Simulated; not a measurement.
Data sheet: W (DFT)

W:
```xyz
1
Lattice="-1.5918 1.5918 1.5918 1.5918 -1.5918 1.5918 1.5918 1.5918 -1.5918" Properties=species:S:1:pos:R:3 pbc="T T T"
W      0.0000     0.0000     0.0000
```

Space group Im-3m (No. 229), bcc (W type); conventional cell a = 3.1836 Å, b = 3.1836 Å, c = 3.1836 Å, α = 90.00°, β = 90.00°, γ = 90.00°.

Method: plane-wave PAW PBE. Geometry: relaxed at this level of theory. Other levels are named where they apply.

### Cell and energy

```json
{
  "volume_per_atom": "16.13 Å³",
  "density": "18.92 g/cm³"
}
```

### Electronic structure

```json
{
 "electronic_character": "metallic (no gap)",
 "Density of states at the Fermi level": "0.41 states/eV per atom (mean over ±0.08 eV)"
}
```

Measured values beside these (the calculation is for a static lattice, so differences also hold thermal and zero-point effects unless the basis says static lattice):

| quantity | measured | PBE | basis and source |
|---|---|---|---|
| a (Å) | 3.160 | 3.184 | static lattice; 0 K; static lattice: zero-point anharmonic expansion removed; as given in Daniel Mejia-Rodriguez, S. B. Trickey, Physical review. B. (2018), arXiv:1807.09216 |

The cell was relaxed with PBE under the symmetry of its start. The run is not spin-polarised. Scalar-relativistic: spin–orbit coupling is off unless named, which matters more the heavier the elements.

Potentials: the later of the program's two PAW sets.
